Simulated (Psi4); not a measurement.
**C3H6S (propylene sulfide) at CAM-B3LYP/6-31G(d) (spherical functions)**

What is the vertical ionisation energy of C3H6S (propylene sulfide) at CAM-B3LYP/6-31G* (spherical functions)? 

The results are computed with Psi4 1.11.

**Measured values to compare with.**

NIST CCCBDB quotes, for the gas: dipole moment 1.95 D.

The runs below are set against these values where they give the same quantity.

**1. Starting point**

C3H6S: 10 atoms, total charge 0, spin state singlet. As SMILES, `CC1CS1`. The shape is that of a PBE0-D4/def2-TZVP optimisation.

Bond lengths: C1–C2 1.500 Å, C2–C3 1.478 Å, C2–S4 1.812 Å, C3–S4 1.804 Å, C1–H5 1.092 Å, C1–H6 1.092 Å, C1–H7 1.095 Å, C2–H8 1.087 Å, C3–H9 1.085 Å, C3–H10 1.084 Å. Some angles: C1–C2–C3 120.3°, C1–C2–S4 118.6°, C3–C2–S4 65.6°, C2–C3–S4 66.2°, C2–S4–C3 48.2°, C1–C2–H8 115.2°, C3–C2–H8 115.5°, S4–C2–H8 112.5°, C2–C1–H5 111.2°, C2–C1–H6 110.6°.

**2. Energy and forces at CAM-B3LYP/6-31G(d) (spherical functions)**

Input file c3h6s_ase.py:

```python
import numpy as np
from ase.calculators.psi4 import Psi4
from ase import Atoms

mol = Atoms(['C', 'C', 'C', 'S', 'H', 'H', 'H', 'H', 'H', 'H'], positions=[
    [-0.771860, 0.975470, 0.157190],
    [0.084710, -0.040410, -0.537730],
    [0.907840, -0.984260, 0.246900],
    [-0.485520, -1.759240, -0.597550],
    [-1.605710, 1.286790, -0.474650],
    [-1.181030, 0.564280, 1.081900],
    [-0.181470, 1.864830, 0.400890],
    [0.518080, 0.286930, -1.478850],
    [0.825740, -0.939040, 1.328110],
    [1.889220, -1.255360, -0.126220],
])
calc = Psi4(atoms=mol, method='cam-b3lyp', basis='6-31G*', memory='2200MB', num_threads=1, charge=0, multiplicity=1, label='c3h6s')
calc.psi4.set_options({'puream': True, 'e_convergence': 1e-09, 'd_convergence': 1e-08, 'scf_type': 'pk', 'dft_radial_points': 99, 'dft_spherical_points': 590})
mol.calc = calc

forces = mol.get_forces()
print(f'energy: {mol.get_potential_energy():.6f} eV')
print('forces / eV A^-1')
print(np.round(forces, 5))
```

The run is started by

```
$ python c3h6s_ase.py
```

c3h6s.dat:

```text
[...]
  Running in c1 symmetry.
[...]
  Nuclear repulsion =  161.000948939061118
[...]
  Multiplicity = 1
[...]
  Nalpha       = 20
  Nbeta        = 20
[...]
    Number of basis functions: 72
[...]
   @RKS iter   1:  -515.86449454508329   -2.12538e-01   7.15932e-03 ADIIS/DIIS
[...]
   @RKS iter  12:  -516.01193060791968   -4.66116e-12   5.16079e-09 DIIS
[...]
    Orbital Energies [Eh]
    ---------------------
    Doubly Occupied:
       1A    -88.915690     2A    -10.297645     3A    -10.287816
       4A    -10.252043     5A     -7.993446     6A     -5.958727
       7A     -5.955414     8A     -5.947458     9A     -0.957107
      10A     -0.806125    11A     -0.692703    12A     -0.655859
      13A     -0.560645    14A     -0.511704    15A     -0.488321
      16A     -0.459662    17A     -0.435373    18A     -0.371963
      19A     -0.357612    20A     -0.281272
[...]
  @RKS Final Energy:  -516.01193060791968
   => Energetics <=
    Nuclear Repulsion Energy =            161.0009489390611179
    One-Electron Energy =               -1027.0370790983386087
    Two-Electron Energy =                 382.9450549454484189
    DFT Exchange-Correlation Energy =     -32.9208553940905659
    Empirical Dispersion Energy =           0.0000000000000000
    VV10 Nonlocal Energy =                  0.0000000000000000
    Total Energy =                       -516.0119306079196804
[...]
 Multipole Moments:
 ------------------------------------------------------------------------------------
     Multipole            Electronic (a.u.)      Nuclear  (a.u.)        Total (a.u.)
 ------------------------------------------------------------------------------------
 L = 1.  Multiply by 2.5417464519 to convert [e a0] to [Debye]
 Dipole X            :         -0.7501641            1.1980457            0.4478816
 Dipole Y            :         -5.1371610            5.8491614            0.7120004
 Dipole Z            :         -1.9628676            2.1944892            0.2316216
 Magnitude           :                                                    0.8724627
[...]
  -Total Gradient:
     Atom            X                  Y                   Z
    ------   -----------------  -----------------  -----------------
       1        0.001238330829    -0.003013345007    -0.001500882127
       2       -0.002897952743    -0.001382428941     0.002818306408
       3       -0.003219416505    -0.001245487930    -0.002264344500
       4        0.006329172958     0.008072359578     0.002952273315
       5        0.001130010344    -0.000365015968     0.000600305061
       6        0.000653770125     0.000078852109    -0.001105448029
       7       -0.000401859663    -0.000882351057    -0.000396976488
       8       -0.000460746666    -0.001110113968     0.000503670465
       9       -0.000844462637    -0.000061038540    -0.001302217623
      10       -0.001527224478    -0.000093320667    -0.000300356347
[...]
```

On the terminal:

```text
energy: -14041.399837 eV
forces / eV A^-1
[[-0.06368  0.15495  0.07718]
 [ 0.14902  0.07109 -0.14492]
 [ 0.16555  0.06405  0.11644]
 [-0.32546 -0.4151  -0.15181]
 [-0.05811  0.01877 -0.03087]
 [-0.03362 -0.00405  0.05684]
 [ 0.02066  0.04537  0.02041]
 [ 0.02369  0.05708 -0.0259 ]
 [ 0.04342  0.00314  0.06696]
 [ 0.07853  0.0048   0.01544]]
```

Wall time 34 s (1 thread of Intel Xeon Platinum 8259CL at 2.50GHz (Skylake/Cascade Lake), shared host); peak memory 1.4 GiB.

**3. The doublet cation at the same level**

Input file job.dat:

```
memory 2.2 GB

molecule m {
  1 2
  C
  C 1 1.499546
  C 2 1.47785 1 120.31696
  S 3 1.804201 2 66.15199 1 110.0621
  H 1 1.091535 2 111.18224 3 -155.52241
  H 1 1.091598 5 108.14644 2 -121.58094
  H 1 1.094948 5 108.00361 6 -117.39216
  H 2 1.086585 3 115.47438 4 -104.44193
  H 3 1.085265 2 117.39978 8 148.38839
  H 3 1.084353 9 114.94147 2 146.99818
  units angstrom
  symmetry c1
  no_reorient
  no_com
}

set basis 6-31G*
set reference uks
set puream true
set e_convergence 1e-09
set d_convergence 1e-08
set scf_type pk
set dft_radial_points 99
set dft_spherical_points 590
set maxiter 100

result, w = gradient('cam-b3lyp', return_wfn=True)
oeprop(w, 'DIPOLE', 'WIBERG_LOWDIN_INDICES', 'MULLIKEN_CHARGES', title='CAM-B3LYP')
print_variables()
```

The run is started by

```
$ psi4 -n 1 job.dat job.out
```

job.out, cut to the lines that bear on the results:

```text
[...]
  Running in c1 symmetry.
[...]
  Nuclear repulsion =  161.000944724794380
[...]
  Multiplicity = 2
[...]
  Nalpha       = 20
  Nbeta        = 19
[...]
    Number of basis functions: 72
[...]
   @UKS iter   1:  -515.54746701148736    1.04489e-01   7.09629e-03 ADIIS/DIIS
[...]
   @UKS iter  16:  -515.69033512747239   -3.52429e-12   8.35993e-09 DIIS
[...]
   @S^2 Observed:                7.541080030E-01
[...]
  @UKS Final Energy:  -515.69033512747239
   => Energetics <=
    Nuclear Repulsion Energy =            161.0009447247943797
    One-Electron Energy =               -1016.6333661580242733
    Two-Electron Energy =                 372.6726842361013610
    DFT Exchange-Correlation Energy =     -32.7305979303438619
    Empirical Dispersion Energy =           0.0000000000000000
    VV10 Nonlocal Energy =                  0.0000000000000000
    Total Energy =                       -515.6903351274723946
[...]
  -Total Gradient:
     Atom            X                  Y                   Z
    ------   -----------------  -----------------  -----------------
       1       -0.010404275259    -0.002503507369     0.008132856154
       2        0.020815675057     0.005314858508     0.001651492695
       3        0.010129876089    -0.005033845389     0.006653884513
       4       -0.011994600688     0.000287423431    -0.005710543607
       5        0.000622152984    -0.000839307527     0.000460102944
       6        0.000889652806     0.001236136798     0.002987084181
       7        0.000569171990     0.000660497104    -0.003935070682
       8       -0.003341797907    -0.004750847866    -0.003555770682
       9       -0.004890578216     0.004574990501    -0.000727290374
      10       -0.002393737440     0.001049348432    -0.005957220519
[...]
 Multipole Moments:
[...]
  Mulliken Charges: (a.u.)
   Center  Symbol    Alpha    Beta     Spin     Total
       1     C     3.24486  3.22601  0.01885 -0.47087
       2     C     3.10841  3.14040 -0.03199 -0.24880
       3     C     3.19764  3.23317 -0.03554 -0.43081
       4     S     8.19325  7.20469  0.98856  0.60206
       5     H     0.38452  0.38570 -0.00119  0.22978
       6     H     0.40154  0.40224 -0.00070  0.19622
       7     H     0.37995  0.37496  0.00499  0.24509
       8     H     0.36505  0.34718  0.01787  0.28777
       9     H     0.36339  0.34474  0.01864  0.29187
      10     H     0.36141  0.34090  0.02051  0.29769
[...]
```

Wall time 60 s (1 thread of Intel Xeon Platinum 8259CL at 2.50GHz (Skylake/Cascade Lake), shared host); peak memory 1.3 GiB.

**4. Outcome**

At CAM-B3LYP/6-31G* (spherical functions):

| quantity | value |
| --- | --- |
| singlet C3H6S: total energy | -516.01193 Eh |
| singlet C3H6S: dipole moment | 2.22 D |
| singlet C3H6S: HOMO energy | -7.65 eV |
| singlet C3H6S: LUMO energy | 1.86 eV |
| singlet C3H6S: HOMO–LUMO gap | 9.51 eV |
| singlet C3H6S: largest force on an atom | 0.549 eV/Å |
| doublet cation: total energy | -515.69034 Eh |
| doublet cation: HOMO energy (highest over α and β) | -16.28 eV |
| doublet cation: LUMO energy (lowest over α and β) | -9.83 eV |
| doublet cation: ⟨S²⟩ | 0.754 |
| doublet cation: largest force on an atom | 1.108 eV/Å |
| vertical ionisation energy (to the doublet cation) | 8.751 eV |

Removing an electron at fixed nuclei costs 8.75 eV (202 kcal/mol). The largest force (singlet C3H6S) is 0.55 eV/Å: the shape isn't a stationary point for this species at this level. −ε(HOMO) before ionisation, 7.65 eV, is 1.10 eV below this ionisation energy. At CAM-B3LYP/6-31G*: Experiment gives 1.95 D for the dipole moment (NIST CCCBDB), so the computed value is 0.27 D (14 %) too high. Mulliken charges (doublet cation) run from -0.47 on C1 to +0.60 on S4; they depend strongly on the basis.
